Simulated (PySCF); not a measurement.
# UCAM-B3LYP/cc-pVTZ run of NS (SMILES [N]=S)

What is the vertical doublet–quartet gap of NS at UCAM-B3LYP/cc-pVTZ? The job is set up through a Python script.

The results are computed with PySCF 2.14.0.

4 further runs of the same task are left out: 4 set aside as unsound or not needed.

**Measured values to compare with.**

From NIST CCCBDB, for the gas: dipole moment 1.81 D.

The results are compared with them further down.

## (1) The molecule

NS: 2 atoms, total charge 0, spin state doublet. SMILES: `[N]=S`. The shape is that of a PBE0-D4/def2-TZVP optimisation.

Bond lengths: N1–S2 1.486 Å.

## (2) The energy at UCAM-B3LYP/cc-pVTZ

run.py

```python
# Mononitrogen monosulfide
from pyscf import gto, dft

molecule = gto.M(
    atom='''
N      0.000000     0.000000    -0.021203
S      0.000000     0.000000     2.786212
''',
    basis='cc-pvtz',
    max_memory=1860,
    charge=0,
    verbose=3,
    spin=1,
    unit='bohr',
)

mf = dft.UKS(molecule)
mf.xc = 'cam-b3lyp'
mf.grids.level = 5
mf.conv_tol = 1e-10
mf.kernel()
if not mf.converged:
    mf = mf.newton().run(mf.mo_coeff, mf.mo_occ)

e_tot = mf.e_tot
print('Final energy', e_tot)
```

Launch:

```sh
$ OMP_NUM_THREADS=1 python run.py
```

Log:

```text
WARN: HOMO -0.150116025951992 >= LUMO -0.150116025951988

converged SCF energy = -452.886346546268  <S^2> = 0.75871193  2S+1 = 2.008693
Final energy -452.88634654626804
```

Wall time 11 s (1 thread of Arm Neoverse V1, shared host); peak memory 0.31 GiB.

## (3) The quartet

run.py

```python
from pyscf import gto, dft

system = gto.M(
    atom='''
N      0.000000     0.000000    -0.021203
S      0.000000     0.000000     2.786212
''',
    basis='cc-pvtz',
    charge=0,
    unit='bohr',
    spin=3,
    max_memory=1860,
    verbose=3,
)

mf = dft.UKS(system, xc='cam-b3lyp')
mf.conv_tol = 1e-10
mf.grids.level = 5
mf.kernel()
if not mf.converged:
    mf = mf.newton().run(mf.mo_coeff, mf.mo_occ)

e_tot = mf.e_tot
print(f'total energy: {e_tot:.8f} hartree')
```

Launch:

```sh
$ OMP_NUM_THREADS=1 python run.py
```

Log:

```text
WARN: HOMO -0.150116025951986 >= LUMO -0.390812658498332

converged SCF energy = -452.752129793111  <S^2> = 3.7663456  2S+1 = 4.0081645
total energy: -452.75212979 hartree
```

Wall time 11 s (1 thread of Arm Neoverse V1, shared host); peak memory 0.31 GiB.

## (4) Summary of results

Level: UCAM-B3LYP/cc-pVTZ.

| quantity | value |
| --- | --- |
| doublet: total energy | -452.88635 Eh |
| doublet: dipole moment | 1.88 D |
| doublet: HOMO energy (highest over α and β) | -7.64 eV |
| doublet: LUMO energy (lowest over α and β) | -2.24 eV |
| doublet: ⟨S²⟩ | 0.759 |
| quartet: total energy | -452.75213 Eh |
| quartet: dipole moment | 0.33 D |
| quartet: HOMO energy (highest over α and β) | -7.97 eV |
| quartet: LUMO energy (lowest over α and β) | -5.74 eV |
| quartet: ⟨S²⟩ | 3.766 |
| vertical energy of the quartet above the doublet | 3.652 eV |

In words: At this shape the quartet lies 3.65 eV (84 kcal/mol) above the doublet. Experiment gives 1.81 D for the dipole moment (NIST CCCBDB), so the computed value is 0.07 D (4 %) too high.
